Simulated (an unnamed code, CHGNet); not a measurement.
# How well does each level of theory give the equilibrium lattice constant a of rock-salt ScN?

Reference value: 4.501 Å (measured, room temperature, not corrected to a static lattice, our sources range from 4.500 to 4.520; as tabulated in Ekuma et al. (2012), arXiv:1206.4277).

```json
[
 {"level (code)": "CHGNet-r²SCAN", "value (Å)": "4.513"},
 {"level (code)": "LDA (unnamed code)", "value (Å)": "?"},
 {"level (code)": "PBE (unnamed code)", "value (Å)": "4.511"},
 {"level (code)": "PBEsol (unnamed code)", "value (Å)": "?"},
 {"level (code)": "PBE-D3(BJ) (unnamed code)", "value (Å)": "4.471"},
 {"level (code)": "PBEsol-D3(BJ) (unnamed code)", "value (Å)": "?"},
 {"level (code)": "r²SCAN-D4 (unnamed code)", "value (Å)": "4.484"},
 {"level (code)": "r²SCAN+rVV10 (unnamed code)", "value (Å)": "4.489"},
 {"level (code)": "B3LYP (VWN-RPA form) (unnamed code)", "value (Å)": "4.522"},
 {"level (code)": "HSE06 (unnamed code)", "value (Å)": "4.489"},
 {"level (code)": "r²SCAN0 (unnamed code)", "value (Å)": "4.485"},
 {"level (code)": "Hartree–Fock (unnamed code)", "value (Å)": "?"}
]
```

**Question.** Complete the blanks.

**Answer.** 
- LDA (unnamed code), value (Å): 4.428
- PBEsol (unnamed code), value (Å): 4.466
- PBEsol-D3(BJ) (unnamed code), value (Å): 4.431
- Hartree–Fock (unnamed code), value (Å): 4.562

Differences against the reference: CHGNet-r²SCAN +0.27 %, LDA -1.62 %, PBE +0.22 %, PBEsol -0.78 %, PBE-D3(BJ) -0.67 %, PBEsol-D3(BJ) -1.56 %, r²SCAN-D4 -0.38 %, r²SCAN+rVV10 -0.27 %, B3LYP (VWN-RPA form) +0.47 %, HSE06 -0.27 %, r²SCAN0 -0.36 %, Hartree–Fock +1.36 %.

The reference is not for a static lattice or low temperature, so close values are not ranked against it. Off by more than 1.25 %, or 1.75 % on the side where a correction would as a rule narrow the miss (bounds picked here): Hartree–Fock (+1.36 %).

The reference isn't brought to a static lattice, while the calculations are for one, so the differences are not the levels' errors alone. A static lattice is as a rule a little smaller than the measured one.  Cutoffs and k meshes differ between the levels. The unnamed code's density-functional and Hartree–Fock values are scalar-relativistic unless marked +SOC, with PAW data made under PBE.

Machine-learned potentials (CHGNet-r²SCAN) are trained on DFT data: a solid inside that data is no test of them.

Differences are worked out from the printed values.
